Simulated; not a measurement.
Q: Ca (fcc (Cu type), Fm-3m) is relaxed with PBE in a plane-wave PAW code. What lattice parameters of the conventional cell result?

A: a = 5.526 Å.

Measured, for comparison: a (Å) 5.553 [static lattice; 0 K; as given in Gábor I. Csonka, John P. Perdew, Adrienn Ruzsinszky et al., Physical Review B (2009), arXiv:0903.4037] against 5.526. The calculation is for a static lattice.

The cell was relaxed with PBE under the symmetry of its start.

Potentials: the earlier of the program's two PAW sets.
